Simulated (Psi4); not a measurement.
# C3H4 (cyclopropene) at SVWN5/aug-cc-pVDZ

Aim: the vertical ionisation energy of C3H4 (cyclopropene) at SVWN5/aug-cc-pVDZ, from 2 runs. 

The results are computed with Psi4 1.11.

4 further runs of the same task are left out: 4 set aside as unsound or not needed.

**The experiment to reproduce.**

From NIST CCCBDB, for the gas: dipole moment 0.45 D.

How close the calculation comes is told below.

## 1. The system as given

C3H4 has 7 atoms, charge 0, and is taken as a singlet. SMILES: `C1=CC1`. The shape is that of a PBE0-D4/def2-TZVP optimisation.

Bond lengths: C1–C2 1.287 Å, C1–C3 1.498 Å, C2–C3 1.498 Å, C1–H4 1.076 Å, C2–H5 1.076 Å, C3–H6 1.091 Å, C3–H7 1.091 Å. Some angles: C1–C2–C3 64.6°, C2–C1–C3 64.6°, C1–C3–C2 50.9°, C1–C2–H5 149.8°, C3–C2–H5 145.6°, C2–C1–H4 149.8°, C3–C1–H4 145.6°, C1–C3–H6 119.6°, C1–C3–H7 119.6°, C2–C3–H6 119.6°.

## 2. A single-point energy at SVWN5/aug-cc-pVDZ

c3h4.xyz reads:

```xyz
7
C3H4
C     -0.752090    -0.248530    -0.376670
C      0.214970     0.558440    -0.641260
C      0.341100    -0.196810     0.646440
H     -1.695090    -0.691520    -0.647080
H      0.670660     1.282600    -1.294370
H      0.170440     0.318020     1.592540
H      1.050010    -1.022200     0.720390
```

job.py reads:

```python
import psi4

psi4.set_memory(1600000000)
psi4.set_num_threads(1)
psi4.set_output_file('c3h4.out', False)

with open('c3h4.xyz') as f:
    atoms = ''.join(f.readlines()[2:])
m = psi4.geometry('0 1\n' + atoms + 'symmetry c1')

options = {'basis': 'aug-cc-pVDZ', 'puream': True, 'e_convergence': 1e-09, 'd_convergence': 1e-08, 'scf_type': 'pk', 'dft_radial_points': 99, 'dft_spherical_points': 590}
psi4.set_options(options)

energy_value = psi4.energy('scf', dft_functional={"name": "SVWN5", "x_functionals": {"LDA_X": {}}, "c_functionals": {"LDA_C_VWN": {}}})
print('E =', round(energy_value, 9))
```

Launch:

```console
python job.py
```

c3h4.out:

```text
[...]
  Running in c1 symmetry.
[...]
  Nuclear repulsion =   64.112493711741223
[...]
  Multiplicity = 1
[...]
  Nalpha       = 11
  Nbeta        = 11
[...]
    Number of basis functions: 105
[...]
   @RKS iter   1:  -115.00549311310242    1.12265e-01   8.93933e-03 DIIS/ADIIS
[...]
   @RKS iter  11:  -115.52452286018153   -1.39408e-11   3.49130e-09 DIIS
[...]
    Orbital Energies [Eh]
    ---------------------
    Doubly Occupied:
       1A     -9.801530     2A     -9.800596     3A     -9.791366
       4A     -0.803204     5A     -0.537806     6A     -0.508163
       7A     -0.457580     8A     -0.395678     9A     -0.313634
      10A     -0.267276    11A     -0.227492
[...]
  @RKS Final Energy:  -115.52452286018153
   => Energetics <=
    Nuclear Repulsion Energy =             64.1124937117412230
    One-Electron Energy =                -282.1156184756824814
    Two-Electron Energy =                 119.0673454000034184
    DFT Exchange-Correlation Energy =     -16.5887434962436906
    Empirical Dispersion Energy =           0.0000000000000000
    VV10 Nonlocal Energy =                  0.0000000000000000
    Total Energy =                       -115.5245228601815342
[...]
 Multipole Moments:
 ------------------------------------------------------------------------------------
     Multipole            Electronic (a.u.)      Nuclear  (a.u.)        Total (a.u.)
 ------------------------------------------------------------------------------------
 L = 1.  Multiply by 2.5417464519 to convert [e a0] to [Debye]
 Dipole X            :         -0.4702519            0.3856001           -0.0846518
 Dipole Y            :          0.2713285           -0.2224843            0.0488442
 Dipole Z            :         -0.8911921            0.7307669           -0.1604253
 Magnitude           :                                                    0.1878509
[...]
```

The script printed:

```text
E = -115.52452286
```

It took 20 s on 1 thread of AMD EPYC 7R43 (Zen 3), shared host; peak memory 0.63 GiB.

## 3. The doublet cation, same level

calc.py reads:

```python
import psi4

psi4.set_memory('1600 MB')
psi4.set_num_threads(1)
psi4.core.set_output_file('c3h4.out', False)

mol = psi4.geometry("""
1 2
C     -0.752090    -0.248530    -0.376670
C      0.214970     0.558440    -0.641260
C      0.341100    -0.196810     0.646440
H     -1.695090    -0.691520    -0.647080
H      0.670660     1.282600    -1.294370
H      0.170440     0.318020     1.592540
H      1.050010    -1.022200     0.720390
symmetry c1
no_reorient
no_com
""")

psi4.set_options({
    'basis': 'aug-cc-pVDZ',
    'reference': 'uks',
    'puream': True,
    'e_convergence': 1e-09,
    'd_convergence': 1e-08,
    'scf_type': 'pk',
    'dft_radial_points': 99,
    'dft_spherical_points': 590,
    'maxiter': 100,
})

e_tot, wfn = psi4.energy("scf", dft_functional={"name": "SVWN5", "x_functionals": {"LDA_X": {}}, "c_functionals": {"LDA_C_VWN": {}}}, return_wfn=True)
psi4.oeprop(wfn, "QUADRUPOLE", "MULLIKEN_CHARGES", "MAYER_INDICES", title="SCF")
print(f'scf energy: {e_tot:.10f} Eh')
```

Launch:

```console
python calc.py
```

c3h4.out, shortened:

```text
[...]
  Running in c1 symmetry.
[...]
  Nuclear repulsion =   64.112493711741237
[...]
  Multiplicity = 2
[...]
  Nalpha       = 11
  Nbeta        = 10
[...]
    Number of basis functions: 105
[...]
   @UKS iter   1:  -114.89192298558154    2.25835e-01   6.61842e-03 DIIS/ADIIS
[...]
   @UKS iter  12:  -115.16138851040914   -2.41585e-13   6.37159e-09 DIIS
[...]
   @S^2 Observed:                7.510066626E-01
[...]
  @UKS Final Energy:  -115.16138851040914
   => Energetics <=
    Nuclear Repulsion Energy =             64.1124937117412372
    One-Electron Energy =                -275.7209940412406581
    Two-Electron Energy =                 112.7207136083276282
    DFT Exchange-Correlation Energy =     -16.2736017892373646
    Empirical Dispersion Energy =           0.0000000000000000
    VV10 Nonlocal Energy =                  0.0000000000000000
    Total Energy =                       -115.1613885104091395
[...]
 Multipole Moments:
 ------------------------------------------------------------------------------------
     Multipole            Electronic (a.u.)      Nuclear  (a.u.)        Total (a.u.)
 ------------------------------------------------------------------------------------
 L = 1.  Multiply by 2.5417464519 to convert [e a0] to [Debye]
 Dipole X            :          1.7432369           -1.8521206           -0.1088836
 Dipole Y            :         -1.0058171            1.0686401            0.0628230
 Dipole Z            :          3.3037335           -3.5100907           -0.2063571
 Magnitude           :                                                    0.2416312
 L = 2.  Multiply by 1.3450342976 to convert [e a0^2] to [Debye ang]
 Quadrupole XX       :        -40.4472686           31.5106826           -8.9365861
 Quadrupole XY       :         -8.0863011            8.7571707            0.6708697
[...]
  Mulliken Charges: (a.u.)
   Center  Symbol    Alpha    Beta     Spin     Total
       1     C     2.88208  2.49263  0.38945  0.62529
       2     C     2.88208  2.49263  0.38944  0.62529
       3     C     2.60285  2.64992 -0.04706  0.74723
       4     H     0.62838  0.64091 -0.01254 -0.26929
       5     H     0.62837  0.64091 -0.01254 -0.26928
       6     H     0.68813  0.54151  0.14662 -0.22963
       7     H     0.68812  0.54150  0.14662 -0.22962
   Total alpha = 11.00000, Total beta = 10.00000, Total charge =  1.00000
  Mayer Bond Indices:
[...]
```

Standard output:

```text
scf energy: -115.1613885104 Eh
```

It took 32 s on 1 thread of AMD EPYC 7R43 (Zen 3), shared host; peak memory 0.62 GiB.

## 4. Summary of results

Level: SVWN5/aug-cc-pVDZ.

```
                                          quantity          value
                        singlet C3H4: total energy  -115.52452 Eh
                       singlet C3H4: dipole moment         0.48 D
                         singlet C3H4: HOMO energy       -6.19 eV
                         singlet C3H4: LUMO energy       -1.27 eV
                       singlet C3H4: HOMO–LUMO gap        4.92 eV
                      doublet cation: total energy  -115.16139 Eh
doublet cation: HOMO energy (highest over α and β)      -14.54 eV
 doublet cation: LUMO energy (lowest over α and β)      -13.64 eV
                              doublet cation: ⟨S²⟩          0.751
vertical ionisation energy (to the doublet cation)       9.881 eV
```

**Reading.** The vertical ionisation energy comes to 9.88 eV (953 kJ/mol). The negative HOMO energy of the first species, 6.19 eV, lies 3.69 eV below that difference. At SVWN5/aug-cc-pVDZ: The measured dipole moment is 0.45 D (NIST CCCBDB); the computed value is 0.03 D (6 %) too high.
